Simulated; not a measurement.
System: SO, charge 0, triplet. SO (SMILES O=S, triplet).
B3LYP-D3(BJ)/def2-TZVP minimum from the program:
```xyz
2

O      0.0000     0.0000    -0.9933
S      0.0000     0.0000     0.4966
```
Charge 0, spin multiplicity 3.

Total energies in hartree. Open shells are spin-unrestricted; no spin-orbit coupling. Cores are frozen in correlated methods. No relativity. The UHF reference of OS (O=S, triplet) is spin-contaminated (<S^2> up to 0.06 over the pure value in the sets run).

```tsv
species	HF/cc-pV(T+d)Z	CCSD(T)/cc-pV(T+d)Z	HF/cc-pV(Q+d)Z	CCSD(T)/cc-pV(Q+d)Z	CCSDT(Q)/cc-pV(Q+d)Z
1: SO (SMILES O=S, triplet)	-472.40709	-472.81480	-472.41782	-472.85546	-472.85780
2: O (triplet)	-74.81176	-74.97396	-74.81729	-74.99357	-74.99396
3: S (triplet)	-397.50938	-397.65444	-397.51264	-397.66785	-397.66887
```

Question: Work out the enthalpy of formation at 298 K (by atomisation, with harmonic B3LYP-D3(BJ) thermal terms and the atoms' measured values of the G2/97 table; no spin-orbit terms) in kcal/mol: take Hartree-Fock from cc-pV(Q+d)Z, extrapolate the CCSD(T) correlation energy as X^-3 (X = 3, 4), and add CCSDT(Q) - CCSD(T) in cc-pV(Q+d)Z. The further terms named in the bracket sum to +0.20127 hartree. 1 hartree = 627.51 kcal/mol.

Answer: 
Species 1: correlation (64·(-0.43764) - 27·(-0.40771))/37 = -0.45948; step -0.00234; E1 = -472.41782 + (-0.45948) + (-0.00234) = -472.87964
Species 2: correlation (64·(-0.17628) - 27·(-0.16220))/37 = -0.18655; step -0.00039; E2 = -74.81729 + (-0.18655) + (-0.00039) = -75.00423
Species 3: correlation (64·(-0.15521) - 27·(-0.14506))/37 = -0.16262; step -0.00102; E3 = -397.51264 + (-0.16262) + (-0.00102) = -397.67628
+1·E1 -1·E2 -1·E3 +0.20127 = 0.00214 hartree = 1.3 kcal/mol. Measured: 1.2 kcal/mol, 5.0 kJ/mol (G2/97 table in ASE (Curtiss et al.)); atomic spin-orbit terms, which the calculations lack, would raise the computed values. The composite differs from it by +0.1 kcal/mol; core, relativistic and spin-orbit terms are not in it.
